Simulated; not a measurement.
With DFT-PBEsol with PAW potentials, VSi$_{2}$ in the hexagonal phase (P6_422; V on 3c, Si on 6i) relaxes to a = 4.522 Å, c = 6.322 Å. Against the elements it lies at -57 kJ/mol of atoms, with no fitted shifts.

Electronic character: metallic (no gap). The magnetic state found is non-magnetic (starting moments vanished).

The bulk modulus is 186 GPa. The relaxed-ion elastic constants in GPa are C11 = 397, C12 = 60.7, C13 = 79.1, C33 = 463, C44 = 140. The elastic constants imply a Debye temperature near 815 K. The highest mode at Γ lies at 432 cm⁻¹.

Measured, for comparison: ΔH_f (eV/atom) -0.42 [room temperature; 298 K; as given in Amanda Wang, Ryan Kingsbury, Matthew McDermott et al., Scientific Reports (2021), doi:10.1038/s41598-021-94550-5] against -0.59. The calculation is for a static lattice.

The workflow started from a Materials Project entry (that database holds measured and hypothetical structures alike); the Crystallography Open Database files this formula in space group No. 181, but the cells were not matched. Its standing as an ambient phase is unchecked. The cell was relaxed with PBEsol under the symmetry of its start; whether a distortion lowers the energy is not shown. The workflow began spin-polarised and lost its moments. As this level gives no gap, shear constants depend on the k-mesh and smearing (Fermi–Dirac, 0.1 eV here). As this level gives no gap, phonon frequencies hold no LO–TO term and depend on the k-mesh and smearing (Fermi–Dirac, 0.1 eV here). The references are the lowest solids computed at this level, not always the standard phases.

Potentials: the later of the program's two PAW sets.
